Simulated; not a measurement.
# AlH2+ (triplet): the correlation ladder at distance Al1–H2 = 5.942 Å, cc-pVTZ

Aim: climb from Hartree-Fock through coupled cluster and multireference methods for AlH2+ (triplet) at one geometry and basis, and see what each rung misses.

The runs use an electronic-structure code, Gaussian basis; cc-pVTZ, core rule «outside noble gas», up to 5 orbitals frozen.

The runs, in order: UHF; CCSD(T) on ROHF; CCSD(T) on UHF; BCCD(T) on ROHF; CISD; CCSDT(Q) on ROHF; CCSDT(Q) on UHF; CASSCF and MRCISD+Q, 4 electrons in 4 orbitals; CASSCF and NEVPT2, 4 electrons in 4 orbitals; CASSCF and MRCISD+Q, 4 electrons in 6 orbitals; CASSCF and NEVPT2, 4 electrons in 6 orbitals; Full CI.

19 further runs of the same task are left out: 4 for a known fault of the program, 9 that didn't finish, 6 set aside as unsound or not needed.

**1. The system**

The geometry derives from a PBE0/def2-TZVP stationary point (not a proven minimum). One bond is set to the value named and the two fragments are kept rigid.

3 atoms, charge 1, spin multiplicity 3.

Atoms are counted from 1 here; the program's logs count them from 0.

Bond lengths: Al1–H3 1.722 Å.

Coordinates:

```xyz
3
charge 1, multiplicity 3
Al    0.00000   -0.07662   -0.22717
H     0.00000    3.02713    4.83979
H     0.00000   -0.97620    1.24142
```

In the tables R marks a restricted open-shell determinant and U an unrestricted one; 'pair' is the active space of 4 electrons in 4 orbitals; 'valence' is the active space of 4 electrons in 6 orbitals; energies count from the table's Hartree-Fock row.

**2. UHF**

Input file in.yaml:

```yaml
crystal:
  periodic: [false, false, false]
  atoms:
    - {symbol: Al, position_ang: [0.000000, -0.076616, -0.227174]}
    - {symbol: H, position_ang: [0.000000, 3.027130, 4.839790]}
    - {symbol: H, position_ang: [0.000000, -0.976195, 1.241417]}
basis:
  gaussian: {orbitals: cc-pVTZ}
total_charge: 1
magnetization: {spin_polarized: true, initial_magnetization: 2}
hamiltonian: {xc: hf}
output: {orbitals: {seedname: orbitals}}
```

The run is started by

```sh
dft run in.yaml --threads 1 --pin off --events-out ev --progress --plain --max-ram 2393MiB
```

Output:

```text
Functional definition: HF
  name "HF"
  cite "Fock, Z. Phys. 61, 126 (1930) doi:10.1007/BF01340294"
  parent pbe
  exchange = exact_x
  correlation = 0
462 factors; their error is unknown
mean field evaluation 1: about -6603.2289 eV, gradient 6.3e0 eV
mean field evaluation 2: about -6603.8056 eV, gradient 2.4e0 eV
mean field evaluation 4: about -6603.9312 eV, gradient 2.1e-1 eV
mean field evaluation 8: about -6604.0244 eV, gradient 1.3e-4 eV
mean field -6604.02437983 eV, -242.6934195903 hartree, gradient 1.6e-5 eV, S^2 2.045652; 0 other end points of the search recorded, 0 dependent functions left out
reference -6604.02437983 eV, -242.6934195903 hartree; 8, 6 occupied and 54, 56 virtual orbitals, 462 factors
Total energy: -6604.02437983 eV, -242.6934195903 hartree
```

Run time: 0.3 s. Hardware: 1 thread of Intel Xeon Platinum 8259CL at 2.50GHz, shared host.

From the report: ⟨S²⟩ of the determinant 2.046 (pure triplet: 2.00).

**3. CCSD(T) on ROHF**

Edit in.yaml of step 2 so:

```diff
@@ -9,4 +9,3 @@
 total_charge: 1
-magnetization: {spin_polarized: true, initial_magnetization: 2}
-hamiltonian: {xc: hf}
-output: {orbitals: {seedname: orbitals}}
+magnetization: {spin_polarized: false, initial_magnetization: 2}
+correlation: {method: ccsd_t, electrons: outside_noble_gas}
```

Launched as before.

Output, shortened:

```text
Functional definition: HF
  name "HF"
  cite "Fock, Z. Phys. 61, 126 (1930) doi:10.1007/BF01340294"
  parent pbe
[...]
357 factors; integrals over basis functions are off by at most 9.0e-4 eV
[...]
mean field -6603.84697865 eV, -242.6869002172 hartree, gradient 1.8e-6 eV, S^2 2.000000; 0 other end points of the search recorded, 0 dependent functions left out
[...]
5 core orbitals not correlated: weight in the atoms' cores, before any rotation towards them, 1.000 or more for the frozen orbitals, at most 0.000 for the correlated occupied ones
reference -6603.84697865 eV, -242.6869002172 hartree; 3, 1 occupied and 54, 56 virtual orbitals, 357 factors
second order -0.97964584 eV of doubles, -0.05375846 eV of singles
cycle   1  -1.25250620 eV  change   -2.2e-1 eV  update   5.2e-2
[...]
cycle  10  -1.43199962 eV  change   -3.8e-6 eV  update   2.0e-6
perturbative correction -0.02556745 eV, -0.0009395866 hartree
Total energy: -6605.30454573 eV, -242.7404648193 hartree
```

Run time: 1.3 s. Hardware: 1 thread of Intel Xeon Platinum 8259CL at 2.50GHz, shared host.

From the report: correlation -1.4576 eV; T1 0.050; largest double amplitude 0.09.

**4. CCSD(T) on UHF**

Edit in.yaml of step 3 so:

```diff
@@ -9,3 +9,3 @@
 total_charge: 1
-magnetization: {spin_polarized: false, initial_magnetization: 2}
+magnetization: {spin_polarized: true, initial_magnetization: 2}
 correlation: {method: ccsd_t, electrons: outside_noble_gas}
```

The command is unchanged.

Output, shortened:

```text
Functional definition: HF
  name "HF"
  cite "Fock, Z. Phys. 61, 126 (1930) doi:10.1007/BF01340294"
  parent pbe
[...]
357 factors; integrals over basis functions are off by at most 9.0e-4 eV
[...]
mean field -6604.02454366 eV, -242.6934256110 hartree, gradient 2.9e-6 eV, S^2 2.045652; 0 other end points of the search recorded, 0 dependent functions left out
5 core orbitals not correlated: weight in the atoms' cores, before any rotation towards them, 1.000 or more for the frozen orbitals, at most 0.000 for the correlated occupied ones
reference -6604.02454366 eV, -242.6934256110 hartree; 3, 1 occupied and 54, 56 virtual orbitals, 357 factors
second order -0.88817040 eV of doubles, -0.00000000 eV of singles
cycle   1  -1.09447490 eV  change   -2.1e-1 eV  update   5.0e-2
[...]
cycle  10  -1.26597366 eV  change   -5.8e-7 eV  update   3.6e-6
perturbative correction -0.01649678 eV, -0.0006062456 hartree
Total energy: -6605.30701411 eV, -242.7405555307 hartree
```

Run time: 1.1 s. Hardware: 1 thread of Intel Xeon Platinum 8259CL at 2.50GHz, shared host.

From the report: ⟨S²⟩ of the determinant 2.046 (pure triplet: 2.00); correlation -1.2825 eV; T1 0.023; largest double amplitude 0.09.

**5. BCCD(T) on ROHF**

Edit in.yaml of step 4 so:

```diff
@@ -9,3 +9,3 @@
 total_charge: 1
-magnetization: {spin_polarized: true, initial_magnetization: 2}
-correlation: {method: ccsd_t, electrons: outside_noble_gas}
+magnetization: {spin_polarized: false, initial_magnetization: 2}
+correlation: {method: bccd_t, electrons: outside_noble_gas}
```

The command is unchanged.

Output, shortened:

```text
Functional definition: HF
  name "HF"
  cite "Fock, Z. Phys. 61, 126 (1930) doi:10.1007/BF01340294"
  parent pbe
[...]
357 factors; integrals over basis functions are off by at most 9.0e-4 eV
[...]
mean field -6603.84697865 eV, -242.6869002172 hartree, gradient 1.8e-6 eV, S^2 2.000000; 0 other end points of the search recorded, 0 dependent functions left out
[...]
5 core orbitals not correlated: weight in the atoms' cores, before any rotation towards them, 1.000 or more for the frozen orbitals, at most 0.000 for the correlated occupied ones
reference -6603.84697865 eV, -242.6869002172 hartree; 3, 1 occupied and 54, 56 virtual orbitals, 357 factors
second order -0.97964584 eV of doubles, -0.05375846 eV of singles
cycle   1  -1.27560458 eV  change   -2.4e-1 eV  update   5.3e-2
[...]
cycle  11  -1.43895972 eV  change    1.5e-6 eV  update   1.8e-6
perturbative correction -0.01951449 eV, -0.0007171442 hartree
Total energy: -6605.30545286 eV, -242.7404981556 hartree
```

Wall time 1.6 s (1 thread of Intel Xeon Platinum 8259CL at 2.50GHz, shared host).

From the report: correlation -1.4585 eV; largest double amplitude 0.09.

**6. CISD**

Edit in.yaml of step 5 so:

```diff
@@ -10,2 +10,2 @@
 magnetization: {spin_polarized: false, initial_magnetization: 2}
-correlation: {method: bccd_t, electrons: outside_noble_gas}
+correlation: {active_space: {ras: {orbitals: [1, 2, 54], electrons: 4, max_holes: 2, max_particles: 2}, fixed_orbitals: true}}
```

Same command.

Output:

```text
Functional definition: HF
  name "HF"
  cite "Fock, Z. Phys. 61, 126 (1930) doi:10.1007/BF01340294"
  parent pbe
  exchange = exact_x
  correlation = 0
357 factors; integrals over basis functions are off by at most 9.0e-4 eV
mean field evaluation 1: about -6603.2404 eV, gradient 6.2e0 eV
mean field evaluation 2: about -6603.2411 eV, gradient 6.2e0 eV
mean field evaluation 4: about -6603.7779 eV, gradient 1.2e0 eV
mean field evaluation 8: about -6603.8448 eV, gradient 2.2e-1 eV
mean field evaluation 16: about -6603.8470 eV, gradient 1.8e-6 eV
mean field -6603.84697865 eV, -242.6869002172 hartree, gradient 1.8e-6 eV, S^2 2.000000; 0 other end points of the search recorded, 0 dependent functions left out
reference -6603.84697865 eV, -242.6869002172 hartree; 8, 6 occupied and 54, 56 virtual orbitals, 357 factors
state -6605.27446344 eV, -242.7393593155 hartree
Total energy: -6605.27446344 eV, -242.7393593155 hartree
```

Wall time 1.1 s (1 thread of Intel Xeon Platinum 8259CL at 2.50GHz, shared host).

From the report: 19,935 determinants.

**7. CCSDT(Q) on ROHF**

Edit in.yaml of step 6 so:

```diff
@@ -10,2 +10,2 @@
 magnetization: {spin_polarized: false, initial_magnetization: 2}
-correlation: {active_space: {ras: {orbitals: [1, 2, 54], electrons: 4, max_holes: 2, max_particles: 2}, fixed_orbitals: true}}
+correlation: {method: ccsdt_q, electrons: outside_noble_gas}
```

Same command.

Output, shortened:

```text
Functional definition: HF
  name "HF"
  cite "Fock, Z. Phys. 61, 126 (1930) doi:10.1007/BF01340294"
  parent pbe
[...]
617 factors; integrals over basis functions are off by at most 1.4e-7 eV
[...]
mean field -6603.84698060 eV, -242.6869002888 hartree, gradient 2.2e-6 eV, S^2 2.000000; 0 other end points of the search recorded, 0 dependent functions left out
[...]
5 core orbitals not correlated: weight in the atoms' cores, before any rotation towards them, 1.000 or more for the frozen orbitals, at most 0.000 for the correlated occupied ones
reference -6603.84698060 eV, -242.6869002888 hartree; 3, 1 occupied and 54, 56 virtual orbitals, 617 factors
second order -0.97965274 eV of doubles, -0.05375840 eV of singles
cycle   1  -1.25250004 eV  change   -2.2e-1 eV  update   5.3e-2
[...]
cycle  13  -1.46583490 eV  change    1.6e-7 eV  update   1.5e-7
perturbative correction -0.00000028 eV, -0.0000000104 hartree
Total energy: -6605.31281578 eV, -242.7407687381 hartree
```

It took 12 s on 1 thread of Intel Xeon Platinum 8259CL at 2.50GHz, shared host; peak memory 0.33 GiB.

From the report: correlation -1.4658 eV; T1 0.052; largest double amplitude 0.10.

**8. CCSDT(Q) on UHF**

Edit in.yaml of step 7 so:

```diff
@@ -9,3 +9,3 @@
 total_charge: 1
-magnetization: {spin_polarized: false, initial_magnetization: 2}
+magnetization: {spin_polarized: true, initial_magnetization: 2}
 correlation: {method: ccsdt_q, electrons: outside_noble_gas}
```

Same command.

Output, shortened:

```text
Functional definition: HF
  name "HF"
  cite "Fock, Z. Phys. 61, 126 (1930) doi:10.1007/BF01340294"
  parent pbe
[...]
617 factors; integrals over basis functions are off by at most 1.4e-7 eV
[...]
mean field -6604.02454555 eV, -242.6934256802 hartree, gradient 3.4e-6 eV, S^2 2.045652; 0 other end points of the search recorded, 0 dependent functions left out
5 core orbitals not correlated: weight in the atoms' cores, before any rotation towards them, 1.000 or more for the frozen orbitals, at most 0.000 for the correlated occupied ones
reference -6604.02454555 eV, -242.6934256802 hartree; 3, 1 occupied and 54, 56 virtual orbitals, 617 factors
second order -0.88817630 eV of doubles, -0.00000000 eV of singles
cycle   1  -1.09447008 eV  change   -2.1e-1 eV  update   5.1e-2
[...]
cycle  13  -1.28950363 eV  change    2.4e-7 eV  update   1.3e-7
perturbative correction -0.00000022 eV, -0.0000000081 hartree
Total energy: -6605.31404940 eV, -242.7408140726 hartree
```

Run time: 12 s. Hardware: 1 thread of Intel Xeon Platinum 8259CL at 2.50GHz, shared host; peak memory 0.32 GiB.

From the report: ⟨S²⟩ of the determinant 2.046 (pure triplet: 2.00); correlation -1.2895 eV; T1 0.023; largest double amplitude 0.09.

(Continued in part 2 of 2.)
